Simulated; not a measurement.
**2H MoSe₂: how far can PBE be trusted?**

Programs: an electronic-structure code.

Question: For which of these properties of 2H MoSe₂ does PBE miss the measurement, in which direction and by how much: lattice constant a, lattice parameter c, band gap?

Answer: PBE is well off the measurement for the lattice constant a (+0.97 %); lattice parameter c (+16.3 %).  In between, or not called against an uncorrected reference: band gap (-0.28 eV).

| property | PBE | LDA | PBEsol | HSE06 | reference | PBE less reference |
|---|---|---|---|---|---|---|
| lattice parameter a (Å) | 3.321 | 3.248 | 3.269 | 3.282 | 3.289* | +0.97 % |
| c axis length (Å) | 15.036 | 12.742 | 13.121 | 14.597 | 12.927* | +16.3 % |
| bulk modulus (GPa) | 2.1 | 41.8 | 24.3 | – | – | – |
| cohesive energy (eV/atom) | 4.54 | 5.78 | 5.10 | – | – | – |
| band gap (eV), at the measured cell, all with SOC | 0.81 | 0.76 | 0.78 | 1.30 | 1.09* | -0.28 eV |
| enthalpy of formation (eV/atom) | -0.684 | -0.728 | -0.719 | -0.761 | – | – |
| interlayer binding energy (meV/Å²) | 0.6 | 13.9 | 4.9 | – | – | – |
| direct gap at Γ (eV), at the measured cell, all with SOC | 2.34 | 2.32 | 2.34 | 2.98 | – | – |

Where no measured value is used, PBE differs from PBEsol by -91 % in the bulk modulus; from PBEsol by -0.56 eV/atom in the cohesive energy; from HSE06 by +0.077 eV/atom in the formation enthalpy; from PBEsol by -88 % in the interlayer binding energy; from HSE06 by -0.64 eV in the direct gap at Γ.

A star marks values at room or unstated temperature without corrections; heat and zero-point motion as a rule enlarge cells and lower moduli and gaps.

Called well off clearly beyond 0.30 eV for the band gap (bounds picked here from the quality of each reference); the lattice constant a is called against an uncorrected reference, since a correction would as a rule widen the miss or is far smaller; the lattice parameter c is called against an uncorrected reference, since a correction would as a rule widen the miss or is far smaller.

The references are measured values: lattice constant a room temperature, lattice parameter c room temperature, band gap room temperature.

Unless a row names a cell, each level is at its own relaxed cell.

Density-functional gaps are differences of (generalised) Kohn–Sham levels.

Caveats: an element that serves as reference relaxed to a cell well above its measured volume (PBE); the cell comes from a level without a dispersion term, which matters for the spacing of layers, chains or molecules (PBE, LDA, PBEsol, HSE06). The program's density-functional and Hartree–Fock values are scalar-relativistic unless marked +SOC, with PAW data made under PBE.

References as tabulated in arXiv:1605.07067; Bastos et al. (2019), arXiv:1903.08112.
